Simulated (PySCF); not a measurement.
# Glyoxal (C2H2O2): electronic excitations

Aim: predict the electronic excitations of Glyoxal (C2H2O2) (`O=CC=O`).

The runs use PySCF 2.14.0, with density-fitted response routines of our own; the level of theory stands in each step. All values are computed, except where a source is named. Atoms are numbered from 0 throughout.

## Step 1: The starting structure

6 atoms, charge 0, multiplicity 1; geometry from: GFN2-xTB.

Bonds of the start (Å): O0–C1 1.20, C1–C2 1.52, C2–O3 1.20, C1–H4 1.10, C2–H5 1.10.

## Step 2: Excited states and response: wB97X-D/def2-SVPD

What the job is given:

```
{"job": {"kind": "uv", "xc": "wB97X-D", "basis": "def2-SVPD", "nstates": 8, "ntriplets": 3}, "charge": 0, "multiplicity": 1}
O      1.393302    -0.316295     0.975180
C      0.756804    -0.056765    -0.004770
C     -0.755939     0.057514    -0.003287
O     -1.394365     0.319336    -0.981331
H      1.215026     0.121649    -0.993541
H     -1.211706    -0.123449     0.986175
```

With the program's defaults for keys left out, this is: TDDFT wB97X-D/def2-SVPD, vertical, gas phase, core orbitals frozen in the response.

What will the session give for the following? lowest singlet (wB97X-D/def2-SVPD); brightest single state of those computed; lowest triplet. Wanted: lowest singlet; brightest single state of those computed; lowest triplet.

The runs gave:

```
                                quantity                        value
      lowest singlet (wB97X-D/def2-SVPD)  2.72 eV (456 nm), f = 0.000
brightest single state of those computed  state 6, 8.14 eV, f = 0.325
                          lowest triplet                      2.18 eV
```

**Reading.** The lowest computed singlet (2.72 eV, vertical) stands against 2.72 eV for the lowest singlet in the measured list; the two are paired by order alone, not by symmetry. The lowest computed triplet (2.18 eV, vertical) stands against 2.50 eV for the lowest triplet in the measured list; the two are paired by order alone, not by symmetry. The first singlet state (HOMO→LUMO 0.98) lies at 2.72 eV and is dark; of the 8 states computed, the strongest absorption comes from state 6 at 8.14 eV (the last state computed is bright too, and its partners may lie past the list). The lowest triplet lies 0.54 eV below the lowest singlet (triplets in Tamm-Dancoff, singlets in full TDDFT).

**Sources of the measured values.**

Loos, Lipparini, Boggio-Pasqua, Scemama, Jacquemin (2019), arXiv:1912.04173, literature columns reports, for the gas: excitation to 3A u(n->pi*) 2.5 eV; excitation to 1A u(n->pi*) 2.8 eV.

From Analytical gradients for NEO-TDDFT (2021), arXiv:2105.05191, experiment column, for the gas: excitation to 1A u(S1) 2.72 eV.

Timing: the TDDFT wB97X-D/def2-SVPD run behind this (6 atoms in its input) took 5 s (wall time) on one thread (processor not recorded).
